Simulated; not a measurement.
# C₄H₄O₂: single points with varied inputs

Aim: run C₄H₄O₂ under a spread of inputs, and see what each costs and gives.

The runs use an electronic-structure code, Gaussian basis; the settings change from run to run.

**1. The geometry**

The structure was relaxed beforehand with PBE0-D4 in a triple-zeta def2 set.

10 atoms, charge 0, spin multiplicity 1.

Atoms are counted from 1 here; the program's logs count them from 0.

Bond lengths: C1–C2 1.199 Å, C1–H7 1.065 Å, C2–C3 1.446 Å, C3–O4 1.201 Å, C3–O5 1.333 Å, O5–C6 1.427 Å, C6–H8 1.091 Å, C6–H9 1.091 Å, C6–H10 1.087 Å. Angles: C2–C1–H7 180.0°, C1–C2–C3 177.2°, C2–C3–O4 123.9°, C2–C3–O5 111.1°, O4–C3–O5 124.9°, C3–O5–C6 114.8°, O5–C6–H8 110.5°, O5–C6–H9 110.5°, O5–C6–H10 105.6°, H8–C6–H9 108.9°, H8–C6–H10 110.6°, H9–C6–H10 110.6°.

As a file:

```xyz
10
C4H4O2
C     0.9748   -0.9738   -2.5682
C     0.4180   -0.5189   -1.6087
C    -0.3072    0.0464   -0.4931
O    -1.3964    0.5436   -0.5845
O     0.3915   -0.0593    0.6373
C    -0.2540    0.4754    1.7917
H     1.4690   -1.3778   -3.4208
H    -1.1978   -0.0397    1.9743
H    -0.4515    1.5399    1.6598
H     0.4369    0.3129    2.6151
```

**2. wB97/6-31++G****

Set apart from the defaults: unrestricted orbitals, density fitting with def2-universal-jkfit, a grid of angular degree 23, finite nuclei.

File in.yaml:

```yaml
crystal:
  periodic: [false, false, false]
  atoms:
    - {symbol: C, position_ang: [0.974799, -0.973783, -2.568151]}
    - {symbol: C, position_ang: [0.417981, -0.518946, -1.608725]}
    - {symbol: C, position_ang: [-0.307237, 0.046419, -0.493133]}
    - {symbol: O, position_ang: [-1.396432, 0.543609, -0.584469]}
    - {symbol: O, position_ang: [0.391451, -0.059279, 0.637272]}
    - {symbol: C, position_ang: [-0.253973, 0.475435, 1.791670]}
    - {symbol: H, position_ang: [1.469021, -1.377809, -3.420816]}
    - {symbol: H, position_ang: [-1.197814, -0.039692, 1.974258]}
    - {symbol: H, position_ang: [-0.451540, 1.539915, 1.659844]}
    - {symbol: H, position_ang: [0.436941, 0.312928, 2.615150]}
basis:
  gaussian: {orbitals: "6-31++G**", fitting: {mean_field: def2-universal-jkfit}, final_grid: {core_spheres: 8, valence_spheres: 7, degree: 23}, nuclear_model: gaussian}
magnetization: {spin_polarized: true, initial_magnetization: 0}
hamiltonian: {xc: {name: wB97}}
output: {forces: true}
```

On the command line:

```console
> dft run in.yaml --threads 4 --pin off --events-out ev --progress --plain --max-ram 10444MiB
```

Standard output (excerpt; [...] marks lines left out):

```text
Functional definition: wB97
  name "wB97"
  cite "Chai & Head-Gordon, J. Chem. Phys. 128, 084106 (2008) doi:10.1063/1.2834918"
  cite "Becke, J. Chem. Phys. 107, 8554 (1997) doi:10.1063/1.475007"
[...]
  # The coefficients of nought are those of the uniform gas.
[...]
      + integral(e_c_pw_opposite_spin*poly(b97_u_opposite, 1, cos1, cos2, cos3, cos4))
526 factors; integrals over basis functions are off by at most 2.1e-1 eV
526 factors; integrals over basis functions are off by at most 1.7e-4 eV
[...]
mean field -8303.87343639 eV, -305.1617202199 hartree, gradient 3.9e-5 eV, S^2 0.000000; 0 other end points of the search recorded, 0 dependent functions left out
[...]
reference -8303.87341660 eV, -305.1617194925 hartree; 22, 22 occupied and 116, 116 virtual orbitals, 526 factors
Total energy: -8303.87341660 eV, -305.1617194925 hartree
Atom 0 at     0.974799    -0.973783    -2.568151 Å, force     0.205317    -0.167401    -0.351644 eV/Å
Atom 1 at     0.417981    -0.518946    -1.608725 Å, force    -0.018538     0.016462     0.037179 eV/Å
Atom 2 at    -0.307237     0.046419    -0.493133 Å, force     0.401665    -0.171070     0.099314 eV/Å
Atom 3 at    -1.396432     0.543609    -0.584469 Å, force    -0.868793     0.408125    -0.016198 eV/Å
Atom 4 at     0.391451    -0.059279     0.637272 Å, force     0.283013    -0.109934     0.120635 eV/Å
Atom 5 at    -0.253973     0.475435     1.791670 Å, force    -0.102195     0.096506     0.239439 eV/Å
Atom 6 at     1.469021    -1.377809    -3.420816 Å, force     0.120536    -0.095901    -0.196046 eV/Å
Atom 7 at    -1.197814    -0.039692     1.974258 Å, force    -0.114043    -0.090420     0.005058 eV/Å
Atom 8 at    -0.451540     1.539915     1.659844 Å, force    -0.005294     0.139698    -0.040475 eV/Å
Atom 9 at     0.436941     0.312928     2.615150 Å, force     0.098332    -0.026065     0.102738 eV/Å
Dipole moment:     0.328902    -0.120403     0.178150 e Å
```

It took 1.1 s on 4 threads of Intel Xeon Platinum 8488C, shared host.

Largest force 0.960 eV/Å, dipole 1.89 D, ⟨S²⟩ 0.000.

**3. r2SCAN/aug-cc-pVTZ**

This run has D4 dispersion.

Edit in.yaml of step 2 so:

```diff
@@ -14,5 +14,4 @@
 basis:
-  gaussian: {orbitals: "6-31++G**", fitting: {mean_field: def2-universal-jkfit}, final_grid: {core_spheres: 8, valence_spheres: 7, degree: 23}, nuclear_model: gaussian}
-magnetization: {spin_polarized: true, initial_magnetization: 0}
-hamiltonian: {xc: {name: wB97}}
+  gaussian: {orbitals: aug-cc-pVTZ}
+hamiltonian: {xc: {name: r2SCAN}, dispersion: d4}
 output: {forces: true}
```

The command is unchanged.

Standard output (excerpt; [...] marks lines left out):

```text
Functional definition: r2SCAN
  name "r2SCAN"
  cite "Furness, Kaplan, Ning, Perdew & Sun, J. Phys. Chem. Lett. 11, 8208 (2020) doi:10.1021/acs.jpclett.0c02405"
  cite "Furness, Kaplan, Ning, Perdew & Sun, J. Phys. Chem. Lett. 11, 9248 (2020) doi:10.1021/acs.jpclett.0c03077"
  parent r2scan
[...]
1482 factors; their error is unknown
[...]
mean field -8303.75801328 eV, -305.1574784987 hartree, gradient 2.4e-5 eV, S^2 0.000000; 0 other end points of the search recorded, 0 dependent functions left out
[...]
reference -8303.75803712 eV, -305.1574793748 hartree; 22, 22 occupied and 346, 346 virtual orbitals, 1482 factors
Total energy: -8303.80445440 eV, -305.1591851786 hartree
Atom 0 at     0.974799    -0.973783    -2.568151 Å, force     0.173795    -0.147964    -0.328710 eV/Å
Atom 1 at     0.417981    -0.518946    -1.608725 Å, force    -0.141312     0.136482     0.347835 eV/Å
Atom 2 at    -0.307237     0.046419    -0.493133 Å, force     0.319418    -0.238965    -0.436796 eV/Å
Atom 3 at    -1.396432     0.543609    -0.584469 Å, force    -0.589324     0.269555    -0.047939 eV/Å
Atom 4 at     0.391451    -0.059279     0.637272 Å, force     0.446302    -0.188341     0.114931 eV/Å
Atom 5 at    -0.253973     0.475435     1.791670 Å, force    -0.170112     0.151276     0.352859 eV/Å
Atom 6 at     1.469021    -1.377809    -3.420816 Å, force    -0.042057     0.032842     0.063709 eV/Å
Atom 7 at    -1.197814    -0.039692     1.974258 Å, force     0.016348     0.006770    -0.018156 eV/Å
Atom 8 at    -0.451540     1.539915     1.659844 Å, force     0.002801    -0.021982    -0.012286 eV/Å
Atom 9 at     0.436941     0.312928     2.615150 Å, force    -0.015860     0.000328    -0.035446 eV/Å
Dipole moment:     0.323538    -0.116954     0.182673 e Å
```

Run time: 3.9 s. Hardware: 4 threads of Intel Xeon Platinum 8488C, shared host; peak memory 0.66 GiB.

Largest force 0.650 eV/Å, dipole 1.87 D.

**4. B3LYP5/6-31++G****

Set apart from the defaults: atoms shaken by 0.03 Å, a grid of angular degree 11, the search for lower states set to off.

File in.yaml:

```yaml
crystal:
  periodic: [false, false, false]
  atoms:
    - {symbol: C, position_ang: [1.040248, -1.019743, -2.597423]}
    - {symbol: C, position_ang: [0.365465, -0.495846, -1.584785]}
    - {symbol: C, position_ang: [-0.280857, 0.025856, -0.489100]}
    - {symbol: O, position_ang: [-1.410195, 0.523328, -0.592582]}
    - {symbol: O, position_ang: [0.369542, -0.061311, 0.674803]}
    - {symbol: C, position_ang: [-0.216613, 0.492645, 1.865353]}
    - {symbol: H, position_ang: [1.477887, -1.454909, -3.444319]}
    - {symbol: H, position_ang: [-1.168609, -0.032607, 1.942157]}
    - {symbol: H, position_ang: [-0.478772, 1.496667, 1.693182]}
    - {symbol: H, position_ang: [0.445773, 0.308789, 2.632291]}
basis:
  gaussian: {orbitals: "6-31++G**", final_grid: {core_spheres: 5, valence_spheres: 4, degree: 11}}
hamiltonian: {xc: {name: B3LYP5}}
scf: {lower_state_search: off}
```

The command is unchanged.

Standard output (excerpt; [...] marks lines left out):

```text
Functional definition: B3LYP5
  name "B3LYP5"
  cite "Stephens, Devlin, Chabalowski & Frisch, J. Phys. Chem. 98, 11623 (1994) doi:10.1021/j100096a001"
  cite "Becke, Phys. Rev. A 38, 3098 (1988) doi:10.1103/PhysRevA.38.3098"
  cite "Lee, Yang & Parr, Phys. Rev. B 37, 785 (1988) doi:10.1103/PhysRevB.37.785"
  cite "Vosko, Wilk & Nusair, Can. J. Phys. 58, 1200 (1980) doi:10.1139/p80-159"
[...]
1316 factors; their error is unknown
[...]
mean field -8300.21811414 eV, -305.0273896046 hartree, gradient 4.4e-6 eV, S^2 0.000000; 0 other end points of the search recorded, 0 dependent functions left out
reference -8300.21843298 eV, -305.0274013218 hartree; 22, 22 occupied and 116, 116 virtual orbitals, 1316 factors
Total energy: -8300.21843298 eV, -305.0274013218 hartree
Checks for a lower state left out: stability, starts, cluster_reference, orbital_swaps, neighbouring_geometries, increment
```

Run time: 0.45 s. Hardware: 4 threads of Intel Xeon Platinum 8488C, shared host.

**5. MP2/ANO-RCC-VTZP**

This run has charge +1, multiplicity 2.

File in.yaml:

```yaml
crystal:
  periodic: [false, false, false]
  atoms:
    - {symbol: C, position_ang: [0.974799, -0.973783, -2.568151]}
    - {symbol: C, position_ang: [0.417981, -0.518946, -1.608725]}
    - {symbol: C, position_ang: [-0.307237, 0.046419, -0.493133]}
    - {symbol: O, position_ang: [-1.396432, 0.543609, -0.584469]}
    - {symbol: O, position_ang: [0.391451, -0.059279, 0.637272]}
    - {symbol: C, position_ang: [-0.253973, 0.475435, 1.791670]}
    - {symbol: H, position_ang: [1.469021, -1.377809, -3.420816]}
    - {symbol: H, position_ang: [-1.197814, -0.039692, 1.974258]}
    - {symbol: H, position_ang: [-0.451540, 1.539915, 1.659844]}
    - {symbol: H, position_ang: [0.436941, 0.312928, 2.615150]}
basis:
  gaussian: {orbitals: ANO-RCC-VTZP}
total_charge: 1
magnetization: {spin_polarized: true, initial_magnetization: 1}
hamiltonian: {xc: {name: HF}}
correlation: {method: mp2}
output: {forces: true}
```

Same command.

Standard output (excerpt; [...] marks lines left out):

```text
Functional definition: HF
  name "HF"
  cite "Fock, Z. Phys. 61, 126 (1930) doi:10.1007/BF01340294"
  parent pbe
[...]
1383 factors; integrals over basis functions are off by at most 1.1e-3 eV
[...]
mean field -8256.10520563 eV, -303.4062701179 hartree, gradient 5.7e-6 eV, S^2 0.769127; 17 other end points of the search recorded, 0 dependent functions left out
6 core orbitals not correlated: weight in the atoms' cores, before any rotation towards them, 1.000 or more for the frozen orbitals, at most 0.000 for the correlated occupied ones
reference -8256.10520563 eV, -303.4062701179 hartree; 16, 15 occupied and 214, 215 virtual orbitals, 1383 factors
second order -27.85459309 eV of doubles, -0.00000000 eV of singles
[...]
Total energy: -8283.95979872 eV, -304.4299075333 hartree
Relativity: scalar
Atom 0 at     0.974799    -0.973783    -2.568151 Å, force     0.351775    -0.365966    -0.999002 eV/Å
Atom 1 at     0.417981    -0.518946    -1.608725 Å, force    -2.010229     1.267710     1.584904 eV/Å
Atom 2 at    -0.307237     0.046419    -0.493133 Å, force     7.447372    -3.277078     1.245708 eV/Å
Atom 3 at    -1.396432     0.543609    -0.584469 Å, force    -3.825219     1.702467    -0.540628 eV/Å
Atom 4 at     0.391451    -0.059279     0.637272 Å, force    -1.615722     0.243447    -2.619357 eV/Å
Atom 5 at    -0.253973     0.475435     1.791670 Å, force    -0.724314     0.663091     1.610153 eV/Å
Atom 6 at     1.469021    -1.377809    -3.420816 Å, force     0.126754    -0.071439    -0.058704 eV/Å
Atom 7 at    -1.197814    -0.039692     1.974258 Å, force     0.177290    -0.103970    -0.017107 eV/Å
Atom 8 at    -0.451540     1.539915     1.659844 Å, force     0.189834    -0.077193    -0.022035 eV/Å
Atom 9 at     0.436941     0.312928     2.615150 Å, force    -0.117541     0.018932    -0.183933 eV/Å
Dipole moment:     0.001058    -0.019040    -0.092199 e Å
```

It took 32 s on 4 threads of Intel Xeon Platinum 8488C, shared host; peak memory 1.1 GiB.

Largest force 8.231 eV/Å, ⟨S²⟩ 0.769.

**6. CAM-B3LYP/6-31G**

This run has atoms shaken by 0.15 Å, density fitting with cc-pVTZ-jkfit, D4 dispersion, the search for lower states set to light.

File in.yaml:

```yaml
crystal:
  periodic: [false, false, false]
  atoms:
    - {symbol: C, position_ang: [0.989040, -0.946451, -2.606948]}
    - {symbol: C, position_ang: [0.384036, -0.293590, -1.544236]}
    - {symbol: C, position_ang: [-0.624748, -0.042680, -0.487093]}
    - {symbol: O, position_ang: [-1.814993, 0.588072, -0.515113]}
    - {symbol: O, position_ang: [0.520873, -0.252638, 0.817933]}
    - {symbol: C, position_ang: [-0.007716, 0.265089, 1.786649]}
    - {symbol: H, position_ang: [1.461820, -1.304262, -3.373145]}
    - {symbol: H, position_ang: [-1.192517, 0.108778, 2.206982]}
    - {symbol: H, position_ang: [-0.408561, 1.716768, 1.825156]}
    - {symbol: H, position_ang: [0.327840, 0.498291, 2.691260]}
basis:
  gaussian: {orbitals: 6-31G, fitting: {mean_field: cc-pVTZ-jkfit}}
hamiltonian: {xc: {name: CAM-B3LYP}, dispersion: d4}
scf: {lower_state_search: light}
```

Launched as before.

Standard output (excerpt; [...] marks lines left out):

```text
Functional definition: CAM-B3LYP
  name "CAM-B3LYP"
  cite "Yanai, Tew & Handy, Chem. Phys. Lett. 393, 51 (2004) doi:10.1016/j.cplett.2004.06.011"
  cite "Iikura, Tsuneda, Yanai & Hirao, J. Chem. Phys. 115, 3540 (2001) doi:10.1063/1.1383587"
  cite "Becke, Phys. Rev. A 38, 3098 (1988) doi:10.1103/PhysRevA.38.3098"
  cite "Lee, Yang & Parr, Phys. Rev. B 37, 785 (1988) doi:10.1103/PhysRevB.37.785"
  cite "Vosko, Wilk & Nusair, Can. J. Phys. 58, 1200 (1980) doi:10.1139/p80-159"
[...]
  # Exact exchange under (alpha + beta erf(omega r))/r, Becke's under what is left of 1/r.
[...]
594 factors; integrals over basis functions are off by at most 3.6e-3 eV
594 factors; integrals over basis functions are off by at most 3.6e-7 eV
[...]
mean field -8290.64775074 eV, -304.6756852367 hartree, gradient 5.0e-5 eV, S^2 0.000000; 0 other end points of the search recorded, 0 dependent functions left out
reference -8290.64785928 eV, -304.6756892257 hartree; 22, 22 occupied and 40, 40 virtual orbitals, 594 factors
Total energy: -8290.80642224 eV, -304.6815163067 hartree
```

It took 0.4 s on 4 threads of Intel Xeon Platinum 8488C, shared host.

(Continued in part 2 of 2.)
